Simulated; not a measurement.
# CH3Mg− (SMILES [CH2-][MgH]): single points off equilibrium

How do the functionals fare away from a minimum? The structure is a structure displaced at random from a GFN2-xTB minimum.

The runs use an electronic-structure code, Gaussian basis; single points in def2-TZVPPD.

Cores are frozen in the correlated methods. The outer core shell of Li, Na, Mg and K is correlated. B3LYP uses VWN-RPA correlation.

## 1. The system as given

5 atoms, charge -1, spin multiplicity 1.

Atoms are counted from 1 here; the program's logs count them from 0.

Bond lengths: C1–Mg2 1.995 Å, C1–H3 1.155 Å, C1–H4 1.129 Å. Angles: Mg2–C1–H3 101.0°, Mg2–C1–H4 103.3°, H3–C1–H4 103.0°.

As a file:

```xyz
5
CH3Mg
C    -0.2845   -0.9886   -0.1456
Mg    0.3782    0.8579    0.2144
H    -1.2314   -1.0156    0.5150
H     0.4403   -1.6408    0.4241
H     0.7080    2.7984   -1.0528
```

## 2. CCSD(T)/def2-TZVPPD

The input, run/in.yaml:

```yaml
crystal:
  periodic: [false, false, false]
  atoms:
    - {symbol: C, position_ang: [-0.284500, -0.988600, -0.145600]}
    - {symbol: Mg, position_ang: [0.378200, 0.857900, 0.214400]}
    - {symbol: H, position_ang: [-1.231400, -1.015600, 0.515000]}
    - {symbol: H, position_ang: [0.440300, -1.640800, 0.424100]}
    - {symbol: H, position_ang: [0.708000, 2.798400, -1.052800]}
basis:
  gaussian: {orbitals: "def2-TZVPPD.json"}
total_charge: -1
correlation: {method: ccsd_t}
output: {forces: true}
```

The basis file named in the input lies beside it (Basis Set Exchange, JSON).

No record of the launch command was kept for these runs.

Log, cut to the lines that bear on the results:

```text
Functional definition: HF
  name "HF"
  cite "Fock, Z. Phys. 61, 126 (1930) doi:10.1007/BF01340294"
  parent pbe
[...]
792 factors; integrals over basis functions are off by at most 8.3e-4 eV
[...]
mean field -6505.87724341 eV, -239.0865788533 hartree, gradient 7.0e-6 eV, S^2 0.000000; 1 other end points of the search recorded, 0 dependent functions left out; unrestricted orbitals would lower it
2 core orbitals not correlated: weight in the atoms' cores, before any rotation towards them, 1.000 or more for the frozen orbitals, at most 0.000 for the correlated occupied ones
reference -6505.87724341 eV, -239.0865788533 hartree; 9, 9 occupied and 112, 112 virtual orbitals, 792 factors
second order -11.46597835 eV of doubles, -0.00000000 eV of singles
cycle   1  -11.69520522 eV  change   -2.3e-1 eV  update   1.0e-1
[...]
cycle  15  -12.13051994 eV  change    3.8e-7 eV  update   1.3e-6
perturbative correction -0.47115322 eV, -0.0173145614 hartree
[...]
Total energy: -6518.47891657 eV, -239.5496818002 hartree
Atom 0 at    -0.284500    -0.988600    -0.145600 Å, force    -0.548834    -0.634288     1.327916 eV/Å
Atom 1 at     0.378200     0.857900     0.214400 Å, force     0.371576     1.940001    -1.070185 eV/Å
Atom 2 at    -1.231400    -1.015600     0.515000 Å, force     0.713471    -0.253436    -0.687439 eV/Å
Atom 3 at     0.440300    -1.640800     0.424100 Å, force    -0.421251    -0.093390    -0.377975 eV/Å
Atom 4 at     0.708000     2.798400    -1.052800 Å, force    -0.114962    -0.958888     0.807684 eV/Å
Dipole moment:    -0.004352    -0.397987     0.489446 e Å
```

It took 22 s on 4 threads, shared host; peak memory 1.1 GiB.

## 3. PBE0-D4/def2-TZVPPD

Edit run/in.yaml of step 2 so:

```diff
@@ -11,3 +11,3 @@
 total_charge: -1
-correlation: {method: ccsd_t}
-output: {forces: true}
+hamiltonian: {xc: pbe0, dispersion: d4}
+output: {forces: true, orbitals: {seedname: orbitals}}
```

The log in run was not kept; the run's report gives a total energy of -6523.612528 eV.

Wall time 0.75 s (4 threads, shared host); peak memory 0.17 GiB.

## 4. wB97M-V/def2-TZVPPD

Edit run/in.yaml of step 3 so:

```diff
@@ -11,3 +11,3 @@
 total_charge: -1
-hamiltonian: {xc: pbe0, dispersion: d4}
-output: {forces: true, orbitals: {seedname: orbitals}}
+hamiltonian: {xc: {name: wB97M-V}}
+output: {forces: true}
```

The log in run was not kept; the run's report gives a total energy of -6526.639430 eV.

Wall time 2.7 s (4 threads, shared host); peak memory 0.23 GiB.

## 5. r2SCAN-D4/def2-TZVPPD

Edit run/in.yaml of step 4 so:

```diff
@@ -11,3 +11,3 @@
 total_charge: -1
-hamiltonian: {xc: {name: wB97M-V}}
+hamiltonian: {xc: r2scan, dispersion: d4}
 output: {forces: true}
```

Log, cut to the lines that bear on the results:

```text
Functional definition: r2SCAN
  name "r2SCAN"
  cite "Furness, Kaplan, Ning, Perdew & Sun, J. Phys. Chem. Lett. 11, 8208 (2020) doi:10.1021/acs.jpclett.0c02405"
  cite "Furness, Kaplan, Ning, Perdew & Sun, J. Phys. Chem. Lett. 11, 9248 (2020) doi:10.1021/acs.jpclett.0c03077"
  parent r2scan
[...]
659 factors; their error is unknown
[...]
mean field -6526.44301953 eV, -239.8423571859 hartree, gradient 4.5e-5 eV, S^2 0.000000; 0 other end points of the search recorded, 0 dependent functions left out
[...]
reference -6526.44303910 eV, -239.8423579049 hartree; 11, 11 occupied and 112, 112 virtual orbitals, 659 factors
Total energy: -6526.48129445 eV, -239.8437637632 hartree
Atom 0 at    -0.284500    -0.988600    -0.145600 Å, force    -0.477347    -0.457749     1.328953 eV/Å
Atom 1 at     0.378200     0.857900     0.214400 Å, force     0.284899     1.723177    -1.148633 eV/Å
Atom 2 at    -1.231400    -1.015600     0.515000 Å, force     0.723070    -0.254387    -0.657466 eV/Å
Atom 3 at     0.440300    -1.640800     0.424100 Å, force    -0.429502    -0.090970    -0.344973 eV/Å
Atom 4 at     0.708000     2.798400    -1.052800 Å, force    -0.101120    -0.920071     0.822120 eV/Å
Dipole moment:     0.039075    -0.289212     0.549897 e Å
```

It took 1.3 s on 4 threads, shared host; peak memory 0.13 GiB.

## 6. PBE-D4/def2-TZVPPD

Edit run/in.yaml of step 5 so:

```diff
@@ -11,3 +11,3 @@
 total_charge: -1
-hamiltonian: {xc: r2scan, dispersion: d4}
+hamiltonian: {xc: pbe, dispersion: d4}
 output: {forces: true}
```

Log, cut to the lines that bear on the results:

```text
Functional definition: PBE
  name "PBE"
  cite "Perdew, Burke & Ernzerhof, Phys. Rev. Lett. 77, 3865 (1996) doi:10.1103/PhysRevLett.77.3865"
[... 1 set-up line as earlier in the session ...]
[...]
659 factors; their error is unknown
[...]
mean field -6523.09106185 eV, -239.7191750132 hartree, gradient 5.0e-5 eV, S^2 0.000000; 0 other end points of the search recorded, 0 dependent functions left out
[...]
reference -6523.09111616 eV, -239.7191770090 hartree; 11, 11 occupied and 112, 112 virtual orbitals, 659 factors
Total energy: -6523.24618644 eV, -239.7248757367 hartree
Atom 0 at    -0.284500    -0.988600    -0.145600 Å, force    -0.515524    -0.485176     1.082494 eV/Å
Atom 1 at     0.378200     0.857900     0.214400 Å, force     0.318123     1.733289    -1.033073 eV/Å
Atom 2 at    -1.231400    -1.015600     0.515000 Å, force     0.563737    -0.230237    -0.557335 eV/Å
Atom 3 at     0.440300    -1.640800     0.424100 Å, force    -0.274376    -0.173588    -0.249592 eV/Å
Atom 4 at     0.708000     2.798400    -1.052800 Å, force    -0.091959    -0.844288     0.757505 eV/Å
Dipole moment:     0.028557    -0.310235     0.536527 e Å
```

Wall time 0.6 s (4 threads, shared host); peak memory 0.12 GiB.

## 7. B3LYP-D4/def2-TZVPPD

Edit run/in.yaml of step 6 so:

```diff
@@ -11,3 +11,3 @@
 total_charge: -1
-hamiltonian: {xc: pbe, dispersion: d4}
+hamiltonian: {xc: {name: B3LYP}, dispersion: d4}
 output: {forces: true}
```

The log in run was not kept; the run's report gives a total energy of -6529.009916 eV.

Run time: 0.8 s. Hardware: 4 threads, shared host; peak memory 0.17 GiB.

## 8. r2SCANh-D4/def2-TZVPPD

Edit run/in.yaml of step 7 so:

```diff
@@ -11,3 +11,3 @@
 total_charge: -1
-hamiltonian: {xc: {name: B3LYP}, dispersion: d4}
+hamiltonian: {xc: {name: r2SCANh}, dispersion: d4}
 output: {forces: true}
```

The log in run was not kept; the run's report gives a total energy of -6526.291303 eV.

It took 1.4 s on 4 threads, shared host; peak memory 0.19 GiB.

## 9. The levels compared

| method | RMS force component (eV/Å) | RMS error against CCSD(T) (eV/Å) | angle to CCSD(T) forces (°) |
| --- | --- | --- | --- |
| CCSD(T) | 0.836 | reference | reference |
| PBE0-D4 | 0.812 | 0.091 | 6.1 |
| wB97M-V | 0.833 | 0.133 | 9.1 |
| r2SCAN-D4 | 0.793 | 0.082 | 4.9 |
| PBE-D4 | 0.730 | 0.124 | 4.8 |
| B3LYP-D4 | 0.823 | 0.079 | 5.4 |
| r2SCANh-D4 | 0.819 | 0.094 | 6.4 |

What each level took, beside its miss in the forces (shared host):

| method | time | RMS force error (eV/Å) |
| --- | --- | --- |
| CCSD(T) | 22 s | 0 |
| PBE0-D4 | 0.75 s | 0.091 |
| wB97M-V | 2.7 s | 0.133 |
| r2SCAN-D4 | 1.3 s | 0.082 |
| PBE-D4 | 0.6 s | 0.124 |
| B3LYP-D4 | 0.8 s | 0.079 |
| r2SCANh-D4 | 1.4 s | 0.094 |

## 10. What came out

| quantity | value |
| --- | --- |
| RMS force component | 0.730 to 0.836 eV/Å over the methods |
| RMS force error | PBE0-D4 0.091, wB97M-V 0.133, r2SCAN-D4 0.082, PBE-D4 0.124, B3LYP-D4 0.079, r2SCANh-D4 0.094 eV/Å |
| HOMO and LUMO, PBE0-D4 | -0.18 and 2.64 eV |
| T1 diagnostic | 0.018 |

What this shows: The forces of B3LYP-D4 come nearest to CCSD(T), those of wB97M-V are farthest. Frozen-core CCSD(T) forces in triple zeta carry basis errors of their own, and this is one geometry, so small gaps rank nothing. The restricted Hartree–Fock reference is unstable towards an unrestricted one at one or more of these structures.
